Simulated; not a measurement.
# C₂H₂ClNS: one molecule under many settings

Aim: run C₂H₂ClNS under a spread of inputs, and see what each costs and gives.

The runs use an electronic-structure code, Gaussian basis; the settings change from run to run.

### 1 The geometry

The geometry comes from an earlier relaxation with PBE0-D4 in a triple-zeta def2 set; it is a stationary point, not always the lowest conformer.

SMILES `N=C=C(S)Cl`, 7 atoms, charge 0, spin multiplicity 1.

Atoms are counted from 1 here; the program's logs count them from 0.

Bond lengths: N1–C2 1.213 Å, N1–H6 1.018 Å, C2–C3 1.313 Å, C3–S4 1.740 Å, C3–Cl5 1.735 Å, S4–H7 1.349 Å. Angles: C2–N1–H6 117.6°, N1–C2–C3 174.0°, C2–C3–S4 119.3°, C2–C3–Cl5 118.8°, S4–C3–Cl5 121.7°, C3–S4–H7 97.9°.

### 2 PBE/ANO-RCC-VTZP

Options: D3(BJ) with three-body dispersion.

Input file in.yaml:

```yaml
crystal:
  periodic: [false, false, false]
  atoms:
    - {symbol: N, position_ang: [-0.447881, -0.511302, 1.831782]}
    - {symbol: C, position_ang: [-0.117505, -0.046791, 0.761460]}
    - {symbol: C, position_ang: [0.320685, 0.347129, -0.412099]}
    - {symbol: S, position_ang: [-0.521237, -0.156179, -1.849530]}
    - {symbol: Cl, position_ang: [1.665767, 1.441415, -0.478553]}
    - {symbol: H, position_ang: [-1.181885, -0.030262, 2.347915]}
    - {symbol: H, position_ang: [0.343254, -1.112110, -2.246676]}
basis:
  gaussian: {orbitals: ANO-RCC-VTZP}
hamiltonian: {xc: {name: PBE}, dispersion: d3bjatm}
output: {forces: true}
```

On the command line:

```
$ dft run in.yaml --threads 2 --pin off --events-out ev --progress --plain --max-ram 4352MiB
```

Standard output:

```text
Functional definition: PBE
  name "PBE"
  cite "Perdew, Burke & Ernzerhof, Phys. Rev. Lett. 77, 3865 (1996) doi:10.1103/PhysRevLett.77.3865"
  parent pbe
  parameter kappa = 0.804
  parameter beta = 0.06672455060314922
  exchange = pbe_x(kappa = kappa, mu = beta*pi^2/3)
  correlation = pbe_c(beta = beta)
1422 factors; their error is unknown
mean field evaluation 1: about -27001.9727 eV, gradient 6.6e1 eV
mean field evaluation 2: about -26937.6108 eV, gradient 1.4e2 eV
mean field evaluation 4: about -27009.5558 eV, gradient 3.1e1 eV
mean field evaluation 8: about -27011.7587 eV, gradient 6.5e-1 eV
mean field evaluation 16: about -27011.7043 eV, gradient 1.0e-3 eV
mean field -27011.70426047 eV, -992.6618223817 hartree, gradient 3.6e-5 eV, S^2 0.000000; 0 other end points of the search recorded, 0 dependent functions left out
the calculation of the forces begins
reference -27011.70431862 eV, -992.6618245185 hartree; 27, 27 occupied and 159, 159 virtual orbitals, 1422 factors
Total energy: -27011.89390809 eV, -992.6687918030 hartree
Relativity: scalar
Atom 0 at    -0.447881    -0.511302     1.831782 Å, force    -0.038941    -0.498864     0.715266 eV/Å
Atom 1 at    -0.117505    -0.046791     0.761460 Å, force     0.050411     0.224584    -0.424248 eV/Å
Atom 2 at     0.320685     0.347129    -0.412099 Å, force    -0.006760    -0.061690    -0.211235 eV/Å
Atom 3 at    -0.521237    -0.156179    -1.849530 Å, force    -0.367158     0.125156    -0.166354 eV/Å
Atom 4 at     1.665767     1.441415    -0.478553 Å, force     0.411925     0.332956    -0.022524 eV/Å
Atom 5 at    -1.181885    -0.030262     2.347915 Å, force    -0.248156     0.112688     0.213506 eV/Å
Atom 6 at     0.343254    -1.112110    -2.246676 Å, force     0.198679    -0.234831    -0.104412 eV/Å
Dipole moment:    -0.232679    -0.035289     0.112276 e Å
```

Wall time 7 s (2 threads of Arm Neoverse V1, shared host).

Largest force 0.873 eV/Å, dipole 1.25 D.

### 3 rPW86-PBE/def2-SVPD

Options: D4 dispersion, high accuracy, the search for lower states set to full.

Edit in.yaml of step 2 so:

```diff
@@ -11,4 +11,5 @@
 basis:
-  gaussian: {orbitals: ANO-RCC-VTZP}
-hamiltonian: {xc: {name: PBE}, dispersion: d3bjatm}
-output: {forces: true}
+  gaussian: {orbitals: def2-SVPD}
+hamiltonian: {xc: {name: rPW86-PBE}, dispersion: d4}
+accuracy: high
+scf: {lower_state_search: full}
```

The command is unchanged.

Standard output:

```text
Functional definition: rPW86-PBE
  name "rPW86-PBE"
  cite "Murray, Lee & Langreth, J. Chem. Theory Comput. 5, 2754 (2009) doi:10.1021/ct900365q"
  cite "Perdew, Burke & Ernzerhof, Phys. Rev. Lett. 77, 3865 (1996) doi:10.1103/PhysRevLett.77.3865"
  parent pbe
  exchange = rpw86_x
  correlation = pbe_c
2545 factors; integrals over basis functions are off by at most 3.5e-9 eV
mean field evaluation 1: about -26964.0157 eV, gradient 5.5e1 eV
mean field evaluation 2: about -26964.0112 eV, gradient 5.5e1 eV
mean field evaluation 4: about -26969.4120 eV, gradient 2.5e1 eV
mean field evaluation 8: about -26971.1493 eV, gradient 4.7e-1 eV
mean field evaluation 16: about -26971.1496 eV, gradient 1.1e-4 eV
mean field -26971.14955219 eV, -991.1714643413 hartree, gradient 5.7e-8 eV, S^2 0.000000; 0 other end points of the search recorded, 0 dependent functions left out
reference -26971.14956560 eV, -991.1714648342 hartree; 27, 27 occupied and 103, 103 virtual orbitals, 2545 factors
Total energy: -26971.36928825 eV, -991.1795394926 hartree
```

Wall time 14 s (2 threads of Arm Neoverse V1, shared host); peak memory 0.53 GiB.

### 4 MP2/x2c-TZVPPall

This run has charge -1, multiplicity 2, restricted open-shell orbitals, correlated electrons set to all.

Edit in.yaml of step 3 so:

```diff
@@ -11,5 +11,6 @@
 basis:
-  gaussian: {orbitals: def2-SVPD}
-hamiltonian: {xc: {name: rPW86-PBE}, dispersion: d4}
-accuracy: high
-scf: {lower_state_search: full}
+  gaussian: {orbitals: x2c-TZVPPall}
+total_charge: -1
+magnetization: {spin_polarized: false, initial_magnetization: 1}
+hamiltonian: {xc: {name: HF}}
+correlation: {method: mp2, electrons: all}
```

The command is unchanged.

Standard output:

```text
Functional definition: HF
  name "HF"
  cite "Fock, Z. Phys. 61, 126 (1930) doi:10.1007/BF01340294"
  parent pbe
  exchange = exact_x
  correlation = 0
1259 factors; integrals over basis functions are off by at most 6.2e-4 eV
mean field evaluation 1: about -26959.6348 eV, gradient 3.3e1 eV
mean field evaluation 2: about -26959.6465 eV, gradient 3.3e1 eV
mean field evaluation 4: about -26962.8316 eV, gradient 5.4e0 eV
mean field evaluation 8: about -26963.0140 eV, gradient 4.1e-1 eV
mean field evaluation 16: about -26962.4062 eV, gradient 5.0e0 eV
mean field evaluation 32: about -26962.0890 eV, gradient 6.1e0 eV
mean field -26963.01664121 eV, -990.8725853752 hartree, gradient 2.9e-6 eV, S^2 0.750000; 7 other end points of the search recorded, 0 dependent functions left out
mean field evaluation 64: about -26959.6586 eV, gradient 2.4e1 eV
mean field evaluation 96: about -26962.4716 eV, gradient 6.5e0 eV
reference -26963.01664121 eV, -990.8725853752 hartree; 28, 27 occupied and 177, 178 virtual orbitals, 1259 factors
second order -34.79662068 eV of doubles, -0.08917972 eV of singles
Total energy: -26997.90244160 eV, -992.1546148933 hartree
Relativity: scalar
```

Wall time 39 s (2 threads of Arm Neoverse V1, shared host); peak memory 0.51 GiB.

### 5 wB97X-V/6-31G*

This run has multiplicity 3, the search for lower states set to light.

Edit in.yaml of step 4 so:

```diff
@@ -11,6 +11,6 @@
 basis:
-  gaussian: {orbitals: x2c-TZVPPall}
-total_charge: -1
-magnetization: {spin_polarized: false, initial_magnetization: 1}
-hamiltonian: {xc: {name: HF}}
-correlation: {method: mp2, electrons: all}
+  gaussian: {orbitals: "6-31G*"}
+magnetization: {spin_polarized: true, initial_magnetization: 2}
+hamiltonian: {xc: {name: wB97X-V}}
+scf: {lower_state_search: light}
+output: {forces: true}
```

The command is unchanged.

Standard output (excerpt; [...] marks lines left out):

```text
Functional definition: wB97X-V
  name "wB97X-V"
  cite "Mardirossian & Head-Gordon, Phys. Chem. Chem. Phys. 16, 9904 (2014) doi:10.1039/C3CP54374A"
  cite "Becke, J. Chem. Phys. 107, 8554 (1997) doi:10.1063/1.475007"
  cite "Vydrov & Van Voorhis, J. Chem. Phys. 133, 244103 (2010) doi:10.1063/1.3521275"
[...]
      + integral(e_c_pw_opposite_spin*poly(b97_u_opposite, cos0, cos1)) + vv10(b, c)
824 factors; integrals over basis functions are off by at most 6.8e-4 eV
201 factors; integrals over basis functions are off by at most 5.3e-6 eV
[...]
mean field -26943.20096268 eV, -990.1443726211 hartree, gradient 4.4e-5 eV, S^2 2.017527; 2 other end points of the search recorded, 0 dependent functions left out
[...]
reference -26943.20096140 eV, -990.1443725739 hartree; 28, 26 occupied and 59, 61 virtual orbitals, 824 factors
Total energy: -26943.20096140 eV, -990.1443725739 hartree
Atom 0 at    -0.447881    -0.511302     1.831782 Å, force    -1.628829    -0.041733     3.250870 eV/Å
Atom 1 at    -0.117505    -0.046791     0.761460 Å, force     0.619960     0.235357    -1.753188 eV/Å
Atom 2 at     0.320685     0.347129    -0.412099 Å, force    -0.391013    -0.484258     0.368595 eV/Å
Atom 3 at    -0.521237    -0.156179    -1.849530 Å, force    -0.275792    -0.081441    -1.574063 eV/Å
Atom 4 at     1.665767     1.441415    -0.478553 Å, force     1.388735     1.001598    -0.823661 eV/Å
Atom 5 at    -1.181885    -0.030262     2.347915 Å, force     0.177850    -0.823309     0.545209 eV/Å
Atom 6 at     0.343254    -1.112110    -2.246676 Å, force     0.109090     0.193786    -0.013762 eV/Å
Dipole moment:    -0.168847    -0.044616     0.002378 e Å
```

Run time: 19 s. Hardware: 2 threads of Arm Neoverse V1, shared host.

Largest force 3.636 eV/Å, dipole 0.84 D, ⟨S²⟩ 2.018.

### 6 revPBE/def2-SVP

Options: D3(BJ) dispersion, high accuracy.

Edit in.yaml of step 5 so:

```diff
@@ -11,6 +11,5 @@
 basis:
-  gaussian: {orbitals: "6-31G*"}
-magnetization: {spin_polarized: true, initial_magnetization: 2}
-hamiltonian: {xc: {name: wB97X-V}}
-scf: {lower_state_search: light}
+  gaussian: {orbitals: def2-SVP}
+hamiltonian: {xc: {name: revPBE}, dispersion: d3bj}
+accuracy: high
 output: {forces: true}
```

Launched as before.

Standard output (excerpt; [...] marks lines left out):

```text
Functional definition: revPBE
  name "revPBE"
  cite "Zhang & Yang, Phys. Rev. Lett. 80, 890 (1998) doi:10.1103/PhysRevLett.80.890"
  cite "Perdew, Burke & Ernzerhof, Phys. Rev. Lett. 77, 3865 (1996) doi:10.1103/PhysRevLett.77.3865"
[...]
1916 factors; integrals over basis functions are off by at most 3.9e-9 eV
[...]
mean field -26937.64164350 eV, -989.9400714092 hartree, gradient 7.5e-8 eV, S^2 0.000000; 0 other end points of the search recorded, 0 dependent functions left out
[...]
reference -26937.64164679 eV, -989.9400715301 hartree; 27, 27 occupied and 61, 61 virtual orbitals, 1916 factors
Total energy: -26938.11181087 eV, -989.9573497414 hartree
Atom 0 at    -0.447881    -0.511302     1.831782 Å, force    -0.063425    -0.987433     1.356106 eV/Å
Atom 1 at    -0.117505    -0.046791     0.761460 Å, force    -0.036663     0.218524    -0.300935 eV/Å
Atom 2 at     0.320685     0.347129    -0.412099 Å, force     0.266204     0.195630    -0.749383 eV/Å
Atom 3 at    -0.521237    -0.156179    -1.849530 Å, force    -0.698163     0.182535    -0.428652 eV/Å
Atom 4 at     1.665767     1.441415    -0.478553 Å, force     0.657600     0.526511    -0.064331 eV/Å
Atom 5 at    -1.181885    -0.030262     2.347915 Å, force    -0.476602     0.266943     0.362676 eV/Å
Atom 6 at     0.343254    -1.112110    -2.246676 Å, force     0.351048    -0.402710    -0.175481 eV/Å
Dipole moment:    -0.219955    -0.050932     0.126011 e Å
```

Wall time 4 s (2 threads of Arm Neoverse V1, shared host).

Largest force 1.679 eV/Å, dipole 1.24 D.

### 7 RPA/x2c-TZVPPall

Edit in.yaml of step 6 so:

```diff
@@ -11,5 +11,4 @@
 basis:
-  gaussian: {orbitals: def2-SVP}
-hamiltonian: {xc: {name: revPBE}, dispersion: d3bj}
-accuracy: high
-output: {forces: true}
+  gaussian: {orbitals: x2c-TZVPPall}
+hamiltonian: {xc: {name: r2SCAN}}
+correlation: {method: rpa}
```

Launched as before.

Standard output (excerpt; [...] marks lines left out):

```text
Functional definition: r2SCAN
  name "r2SCAN"
  cite "Furness, Kaplan, Ning, Perdew & Sun, J. Phys. Chem. Lett. 11, 8208 (2020) doi:10.1021/acs.jpclett.0c02405"
  cite "Furness, Kaplan, Ning, Perdew & Sun, J. Phys. Chem. Lett. 11, 9248 (2020) doi:10.1021/acs.jpclett.0c03077"
  parent r2scan
[...]
1259 factors; integrals over basis functions are off by at most 6.2e-4 eV
[...]
mean field -27021.23229129 eV, -993.0119710557 hartree, gradient 2.4e-6 eV, S^2 0.000000; 0 other end points of the search recorded, 0 dependent functions left out
13 core orbitals not correlated: weight in the atoms' cores, before any rotation towards them, 1.000 or more for the frozen orbitals, at most 0.000 for the correlated occupied ones
reference -26963.67814885 eV, -990.8968953329 hartree; 14, 14 occupied and 178, 178 virtual orbitals, 1259 factors
Total energy: -26999.89917330 eV, -992.2279934296 hartree
Relativity: scalar
```

Wall time 11 s (2 threads of Arm Neoverse V1, shared host).

### 8 PBE-QIDH/def2-TZVPP

This run has high accuracy.

Edit in.yaml of step 7 so:

```diff
@@ -11,4 +11,5 @@
 basis:
-  gaussian: {orbitals: x2c-TZVPPall}
-hamiltonian: {xc: {name: r2SCAN}}
-correlation: {method: rpa}
+  gaussian: {orbitals: def2-TZVPP}
+hamiltonian: {xc: {name: PBE-QIDH}}
+accuracy: high
+output: {forces: true}
```

Launched as before.

Standard output (excerpt; [...] marks lines left out):

```text
Functional definition: PBE-QIDH
  name "PBE-QIDH"
  cite "Brémond, Sancho-García, Pérez-Jiménez & Adamo, J. Chem. Phys. 141, 031101 (2014) doi:10.1063/1.4890314"
  cite "Perdew, Burke & Ernzerhof, Phys. Rev. Lett. 77, 3865 (1996) doi:10.1103/PhysRevLett.77.3865"
[...]
3404 factors; integrals over basis functions are off by at most 1.2e-8 eV
[...]
mean field -26928.50024612 eV, -989.6041312519 hartree, gradient 5.9e-8 eV, S^2 0.000000; 0 other end points of the search recorded, 0 dependent functions left out
13 core orbitals not correlated: weight in the atoms' cores, before any rotation towards them, 1.000 or more for the frozen orbitals, at most 0.000 for the correlated occupied ones
reference -26928.50024710 eV, -989.6041312880 hartree; 14, 14 occupied and 178, 178 virtual orbitals, 3404 factors
second order -26.86068079 eV of doubles, -0.00000000 eV of singles
[...]
Total energy: -26937.45380737 eV, -989.9331685587 hartree
Atom 0 at    -0.447881    -0.511302     1.831782 Å, force    -0.151818     0.105449     0.076558 eV/Å
Atom 1 at    -0.117505    -0.046791     0.761460 Å, force     0.011345     0.028581     0.003738 eV/Å
Atom 2 at     0.320685     0.347129    -0.412099 Å, force     0.077429     0.063708    -0.020118 eV/Å
Atom 3 at    -0.521237    -0.156179    -1.849530 Å, force     0.229794    -0.155253    -0.007850 eV/Å
Atom 4 at     1.665767     1.441415    -0.478553 Å, force    -0.183794    -0.148637     0.006094 eV/Å
Atom 5 at    -1.181885    -0.030262     2.347915 Å, force     0.187118    -0.096402    -0.150809 eV/Å
Atom 6 at     0.343254    -1.112110    -2.246676 Å, force    -0.170073     0.202555     0.092388 eV/Å
Dipole moment:    -0.235264    -0.039076     0.138765 e Å
```

It took 60 s on 2 threads of Arm Neoverse V1, shared host; peak memory 1.1 GiB.

Largest force 0.280 eV/Å, dipole 1.33 D.

### 9 RPBE/pcseg-2

Edit in.yaml of step 8 so:

```diff
@@ -11,5 +11,3 @@
 basis:
-  gaussian: {orbitals: def2-TZVPP}
-hamiltonian: {xc: {name: PBE-QIDH}}
-accuracy: high
-output: {forces: true}
+  gaussian: {orbitals: pcseg-2}
+hamiltonian: {xc: {name: RPBE}}
```

Same command.

Standard output:

```text
Functional definition: RPBE
  name "RPBE"
  cite "Hammer, Hansen & Nørskov, Phys. Rev. B 59, 7413 (1999) doi:10.1103/PhysRevB.59.7413"
  cite "Perdew, Burke & Ernzerhof, Phys. Rev. Lett. 77, 3865 (1996) doi:10.1103/PhysRevLett.77.3865"
  parameter kappa = 0.804
  parameter beta = 0.06672455060314922
  exchange = rpbe_x(kappa = kappa, mu = beta*pi^2/3)
  correlation = pbe_c(beta = beta)
1096 factors; their error is unknown
mean field evaluation 1: about -26942.2693 eV, gradient 7.0e1 eV
mean field evaluation 2: about -26863.0774 eV, gradient 1.6e2 eV
mean field evaluation 4: about -26950.9458 eV, gradient 3.4e1 eV
mean field evaluation 8: about -26953.6096 eV, gradient 7.6e-1 eV
mean field evaluation 16: about -26953.5576 eV, gradient 1.4e-3 eV
mean field -26953.55760346 eV, -990.5249721496 hartree, gradient 5.5e-5 eV, S^2 0.000000; 0 other end points of the search recorded, 0 dependent functions left out
reference -26953.55764550 eV, -990.5249736947 hartree; 27, 27 occupied and 159, 159 virtual orbitals, 1096 factors
Total energy: -26953.55764550 eV, -990.5249736947 hartree
```

It took 2.3 s on 2 threads of Arm Neoverse V1, shared host.

### 10 r2SCANh/aug-pcseg-2

This run has charge -1, multiplicity 2.

Edit in.yaml of step 9 so:

```diff
@@ -11,3 +11,6 @@
 basis:
-  gaussian: {orbitals: pcseg-2}
-hamiltonian: {xc: {name: RPBE}}
+  gaussian: {orbitals: aug-pcseg-2}
+total_charge: -1
+magnetization: {spin_polarized: true, initial_magnetization: 1}
+hamiltonian: {xc: {name: r2SCANh}}
+output: {forces: true}
```

Same command.

Standard output (excerpt; [...] marks lines left out):

```text
Functional definition: r2SCANh
  name "r2SCANh"
  cite "Bursch, Neugebauer, Ehlert & Grimme, J. Chem. Phys. 156, 134105 (2022) doi:10.1063/5.0086040"
  cite "Furness, Kaplan, Ning, Perdew & Sun, J. Phys. Chem. Lett. 11, 8208 (2020) doi:10.1021/acs.jpclett.0c02405"
  cite "Furness, Kaplan, Ning, Perdew & Sun, J. Phys. Chem. Lett. 11, 9248 (2020) doi:10.1021/acs.jpclett.0c03077"
  parent r2scan
[...]
1355 factors; their error is unknown
[...]
a density is far from that of the atoms, so the factors are made again for it
1821 factors; integrals over basis functions are off by at most 6.7e-4 eV
mean field -26951.14380978 eV, -990.4362668679 hartree, gradient 1.3e-5 eV, S^2 0.752095; 0 other end points of the search recorded, 0 dependent functions left out
[...]
reference -26951.14385873 eV, -990.4362686670 hartree; 28, 27 occupied and 256, 257 virtual orbitals, 1821 factors
Total energy: -26951.14385873 eV, -990.4362686670 hartree
Atom 0 at    -0.447881    -0.511302     1.831782 Å, force    -0.483610    -0.507817     1.662239 eV/Å
Atom 1 at    -0.117505    -0.046791     0.761460 Å, force     0.839172     0.796087    -1.888971 eV/Å
Atom 2 at     0.320685     0.347129    -0.412099 Å, force    -1.389920    -1.023627     1.228045 eV/Å
Atom 3 at    -0.521237    -0.156179    -1.849530 Å, force     0.050613     0.110585    -0.508772 eV/Å
Atom 4 at     1.665767     1.441415    -0.478553 Å, force     1.153831     0.880026    -0.434050 eV/Å
Atom 5 at    -1.181885    -0.030262     2.347915 Å, force    -0.145378    -0.187752    -0.000608 eV/Å
Atom 6 at     0.343254    -1.112110    -2.246676 Å, force    -0.024708    -0.067502    -0.057883 eV/Å
Dipole moment:     1.351486    -0.115506    -1.810915 e Å
```

Wall time 8.1 min (2 threads of Arm Neoverse V1, shared host); peak memory 1.8 GiB.

Largest force 2.215 eV/Å, ⟨S²⟩ 0.752.

### 11 All runs side by side

```csv
level,charge,multiplicity,geometry,functions,energy (eV),time
PBE/ANO-RCC-VTZP,0,1,relaxed,186,-27011.894,7 s
rPW86-PBE/def2-SVPD,0,1,relaxed,130,-26971.369,14 s
MP2/x2c-TZVPPall,-1,2,relaxed,205,-26997.902,39 s
wB97X-V/6-31G*,0,3,relaxed,87,-26943.201,19 s
revPBE/def2-SVP,0,1,relaxed,88,-26938.112,4 s
RPA/x2c-TZVPPall,0,1,relaxed,205,-26999.899,11 s
PBE-QIDH/def2-TZVPP,0,1,relaxed,205,-26937.454,60 s
RPBE/pcseg-2,0,1,relaxed,186,-26953.558,2.3 s
r2SCANh/aug-pcseg-2,-1,2,relaxed,284,-26951.144,8.1 min
```

### 12 Summary of results

| quantity | value |
| --- | --- |
| runs | 9 |
| quickest | RPBE/pcseg-2, 2.3 s |
| slowest | r2SCANh/aug-pcseg-2, 8.1 min |
| spread of total energies, same state and geometry | 74.4 eV |
| dipole, same state and geometry | 1.24 to 1.33 D |

Run time spans a factor of 209, from RPBE/pcseg-2 to r2SCANh/aug-pcseg-2. The jobs differ in tasks and options as well as level. The totals spread over 74 eV; they can't be compared across methods or bases. Some of these runs are scalar-relativistic and others not, which shifts the totals of all-electron atoms past neon by eV; core potentials, where a basis has them, take the core out of the total altogether. At the PBE0-D4/def2-TZVP geometry and in the same state, runs without warnings or point charges leave forces up to 1.68 eV/Å (revPBE/def2-SVP). At that geometry and state the dipole changes by 7 % between the lowest and highest value.
